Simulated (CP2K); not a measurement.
# r2SCAN/aug-cc-pVTZ run of CO (carbon monoxide)

What is the vertical ionisation energy of CO (carbon monoxide) at r2SCAN/aug-cc-pVTZ? 

Program for the calculation: CP2K 2026.2.

2 further runs of the same task are left out: 2 that didn't finish.

**What was measured.**

From NIST CCCBDB, for the gas: vertical ionisation energy 14.01 eV; dipole moment 0.11 D.

The runs below are set against these values where they give the same quantity.

### Step 1. Starting point

CO has 2 atoms, charge 0, and is taken as a singlet. As SMILES, `[C-]#[O+]`. Geometry: relaxed at PBE0-D4/def2-TZVP.

Bond lengths: C1–O2 1.123 Å.

### Step 2. The energy at r2SCAN/aug-cc-pVTZ

Input file molecule.xyz:

```xyz
2

C      0.479900    -0.155100     0.247200
O     -0.479900     0.155100    -0.247200
```

Input file qs.inp:

```
&GLOBAL
   PROJECT_NAME qs
   RUN_TYPE ENERGY
   PRINT_LEVEL MEDIUM
&END GLOBAL

&FORCE_EVAL
   METHOD QUICKSTEP
   &DFT
      BASIS_SET_FILE_NAME ./aug_cc_pvtz.basis
      POTENTIAL_FILE_NAME POTENTIAL
      &QS
         METHOD GAPW
         EPS_DEFAULT 1.0E-10
      &END QS
      &MGRID
         CUTOFF 280
         REL_CUTOFF 50
         NGRIDS 4
      &END MGRID
      &POISSON
         PERIODIC NONE
         POISSON_SOLVER MULTIPOLE
      &END POISSON
      &SCF
         SCF_GUESS ATOMIC
         EPS_SCF 1.0E-07
         MAX_SCF 80
         ADDED_MOS 3
         &DIAGONALIZATION
            ALGORITHM STANDARD
         &END DIAGONALIZATION
         &MIXING
            METHOD DIRECT_P_MIXING
            ALPHA 0.4
         &END MIXING
      &END SCF
      &XC
         &XC_FUNCTIONAL
            &MGGA_X_R2SCAN
            &END MGGA_X_R2SCAN
            &MGGA_C_R2SCAN
            &END MGGA_C_R2SCAN
         &END XC_FUNCTIONAL
      &END XC
      &PRINT
         &MOMENTS
            PERIODIC F
            REFERENCE COM
            MAX_MOMENT 1
         &END MOMENTS
         &MO ON
            ENERGIES T
            OCCUPATION_NUMBERS T
            NDIGITS 6
            &EACH
               QS_SCF 0
            &END EACH
            ADD_LAST NUMERIC
         &END MO
         &LOWDIN ON
         &END LOWDIN
         &HIRSHFELD OFF
         &END HIRSHFELD
      &END PRINT
   &END DFT
   &SUBSYS
      &CELL
         ABC 9.6 8.9 9.1
         PERIODIC NONE
      &END CELL
      &TOPOLOGY
         COORD_FILE_NAME molecule.xyz
         COORD_FILE_FORMAT XYZ
         &CENTER_COORDINATES
         &END CENTER_COORDINATES
      &END TOPOLOGY
      &KIND C
         BASIS_SET aug-cc-pVTZ
         POTENTIAL ALL
         LEBEDEV_GRID 194
         RADIAL_GRID 100
      &END KIND
      &KIND O
         BASIS_SET aug-cc-pVTZ
         POTENTIAL ALL
         LEBEDEV_GRID 194
         RADIAL_GRID 100
      &END KIND
   &END SUBSYS
&END FORCE_EVAL
```

Run with:

```console
$ OMP_NUM_THREADS=1 cp2k.psmp -i qs.inp > qs.out 2>&1
```

Output:

```text
CP2K| version string:                                       CP2K version 2026.2
[...]
 GLOBAL| Method name                                                        CP2K
[...]
 GLOBAL| Run type                                                         ENERGY
[...]
 DFT| Spin restricted Kohn-Sham (RKS) calculation                            RKS
 DFT| Multiplicity                                                             1
[...]
 DFT| Charge                                                                   0
[...]
 FUNCTIONAL| MGGA_X_R2SCAN:
[...]
 FUNCTIONAL| MGGA_C_R2SCAN:
[...]
 QS| Method:                                                                GAPW
[...]
 QS| Density cutoff [a.u.]:                                                140.0
[...]
 QS| Relative density cutoff [a.u.]:                                        25.0
[...]
                             - Atoms:                                          2
[...]
                             - Spherical basis functions:                     92
[...]
 Number of electrons:                                                         14
[...]
     1 P_Mix/Diag. 0.40E+00    1.3     0.74889266      -113.4626002904 -1.13E+02
[...]
    14 DIIS/Diag.  0.11E-07    1.3     0.00000004      -113.2952101149  7.67E-13
  *** SCF run converged in    14 steps ***
[...]
  Overlap energy of the core charge distribution:               0.00001575274216
  Self energy of the core charge distribution:               -102.02286684691975
  Core Hamiltonian energy:                                    -14.03399091846279
  Hartree energy:                                              20.86606662198118
  Exchange-correlation energy:                                 -5.17143023460754
[...]
                     Mulliken Population Analysis
 #  Atom  Element  Kind  Atomic population                           Net charge
       1     C        1          5.901709                              0.098291
       2     O        2          8.098291                             -0.098291
 # Total charge                             14.000000                  0.000000
[...]
  Dipole moment [Debye]
    X= -0.1591563E+00 Y=  0.5157156E-01 Z= -0.8216124E-01  Total=      0.1863889
 ENERGY| Total FORCE_EVAL ( QS ) energy [hartree]           -113.295210114926704
[...]
```

It took 20 s on 1 thread of Arm Neoverse V1, shared host; peak memory 0.52 GiB.

### Step 3. The doublet cation at the same level

Input file calc.inp:

```
&GLOBAL
  PROJECT calc
  RUN_TYPE ENERGY
  PRINT_LEVEL MEDIUM
&END GLOBAL

&FORCE_EVAL
  METHOD QUICKSTEP
  &DFT
    BASIS_SET_FILE_NAME ./aug_cc_pvtz.basis
    POTENTIAL_FILE_NAME POTENTIAL
    CHARGE 1
    MULTIPLICITY 2
    LSD T
    &QS
      METHOD GAPW
      EPS_DEFAULT 1.0E-10
    &END QS
    &MGRID
      CUTOFF 280
      REL_CUTOFF 50
      NGRIDS 4
    &END MGRID
    &POISSON
      PERIODIC NONE
      POISSON_SOLVER MULTIPOLE
    &END POISSON
    &SCF
      SCF_GUESS ATOMIC
      EPS_SCF 1.0E-06
      MAX_SCF 30
      &OT ON
        MINIMIZER CG
        PRECONDITIONER FULL_ALL
      &END OT
      &OUTER_SCF
        EPS_SCF 1.0E-06
        MAX_SCF 5
      &END OUTER_SCF
    &END SCF
    &XC
      &XC_FUNCTIONAL
        &MGGA_X_R2SCAN
        &END MGGA_X_R2SCAN
        &MGGA_C_R2SCAN
        &END MGGA_C_R2SCAN
      &END XC_FUNCTIONAL
    &END XC
    &PRINT
      &MOMENTS
        PERIODIC F
        REFERENCE COM
        MAX_MOMENT 1
      &END MOMENTS
      &MO_CUBES
        NLUMO 5
        NHOMO -1
        WRITE_CUBE F
      &END MO_CUBES
      &LOWDIN ON
      &END LOWDIN
      &HIRSHFELD OFF
      &END HIRSHFELD
    &END PRINT
  &END DFT
  &SUBSYS
    &CELL
      ABC [angstrom] 9.6 8.9 9.1
      PERIODIC NONE
    &END CELL
    &COORD
      C      0.479900    -0.155100     0.247200
      O     -0.479900     0.155100    -0.247200
    &END COORD
    &TOPOLOGY
      &CENTER_COORDINATES
      &END CENTER_COORDINATES
    &END TOPOLOGY
    &KIND C
      BASIS_SET aug-cc-pVTZ
      POTENTIAL ALL
      LEBEDEV_GRID 194
      RADIAL_GRID 100
    &END KIND
    &KIND O
      BASIS_SET aug-cc-pVTZ
      POTENTIAL ALL
      LEBEDEV_GRID 194
      RADIAL_GRID 100
    &END KIND
  &END SUBSYS
&END FORCE_EVAL
```

Run with:

```console
$ OMP_NUM_THREADS=1 cp2k.psmp -i calc.inp -o calc.out
```

Output:

```text
CP2K| version string:                                       CP2K version 2026.2
[...]
 GLOBAL| Method name                                                        CP2K
[...]
 GLOBAL| Run type                                                         ENERGY
[...]
 DFT| Spin unrestricted (spin-polarized) Kohn-Sham calculation               UKS
 DFT| Multiplicity                                                             2
[...]
 DFT| Charge                                                                   1
[...]
 FUNCTIONAL| MGGA_X_R2SCAN:
[...]
 FUNCTIONAL| MGGA_C_R2SCAN:
[...]
 QS| Method:                                                                GAPW
[...]
 QS| Density cutoff [a.u.]:                                                140.0
[...]
 QS| Relative density cutoff [a.u.]:                                        25.0
[...]
                             - Atoms:                                          2
[...]
                             - Spherical basis functions:                     92
[...]
 Number of electrons:                                                          7
[...]
     1 OT CG       0.15E+00    2.5     0.41996444       -98.6940135102 -9.87E+01
[...]
    10 OT CG       0.23E+00    2.6     0.00000081      -112.7868912076 -7.16E-10
  *** SCF run converged in    10 steps ***
[...]
  Overlap energy of the core charge distribution:               0.00001575274216
  Self energy of the core charge distribution:               -102.02286684691975
  Core Hamiltonian energy:                                    -14.48314326889122
  Hartree energy:                                              21.49517411802341
  Exchange-correlation energy:                                 -4.86066698454868
[...]
                     Mulliken Population Analysis
 #  Atom  Element  Kind  Atomic population (alpha,beta) Net charge  Spin moment
       1     C        1         3.139525     2.058720     0.801754     1.080805
       2     O        2         3.860475     3.941280     0.198246    -0.080805
 # Total charge and spin        7.000000     6.000000     1.000000     1.000000
[...]
  Dipole moment [Debye]
    X=  0.2321587E+01 Y= -0.7511403E+00 Z=  0.1196716E+01  Total=      2.7177395
[...]
 WARNING : did not converge in ot_eigensolver
 number of iterations          299  exceeded maximum
 current gradient / target gradient   3.8006757378850525E-004  /    1.0000000000000001E-005
[...]
 WARNING : did not converge in ot_eigensolver
 number of iterations          299  exceeded maximum
 current gradient / target gradient   4.3285495376327987E-004  /    1.0000000000000001E-005
[...]
 HOMO - LUMO gap [eV] :    4.902893
 ENERGY| Total FORCE_EVAL ( QS ) energy [hartree]           -112.786891207637240
[...]
```

Wall time 2.7 min (1 thread of Arm Neoverse V1, shared host); peak memory 0.65 GiB.

### Step 4. Results

At r2SCAN/aug-cc-pVTZ:

```
                                          quantity          value
                          singlet CO: total energy  -113.29521 Eh
                         singlet CO: dipole moment         0.19 D
                           singlet CO: HOMO energy       -9.45 eV
                           singlet CO: LUMO energy       -1.62 eV
                         singlet CO: HOMO–LUMO gap        7.83 eV
                      doublet cation: total energy  -112.78689 Eh
doublet cation: HOMO energy (highest over α and β)      -22.31 eV
 doublet cation: LUMO energy (lowest over α and β)      -17.41 eV
                              doublet cation: ⟨S²⟩          0.780
vertical ionisation energy (to the doublet cation)      13.832 eV
```

Removing an electron at fixed nuclei costs 13.83 eV (319 kcal/mol). The negative HOMO energy of the first species, 9.45 eV, lies 4.38 eV below that difference. The measured vertical value is 14.01 eV (NIST CCCBDB): this level is 0.18 eV (1.3 %) too low. At r2SCAN/aug-cc-pVTZ: Experiment gives 0.11 D for the dipole moment (NIST CCCBDB), so the computed value is 0.08 D (69 %) too high.
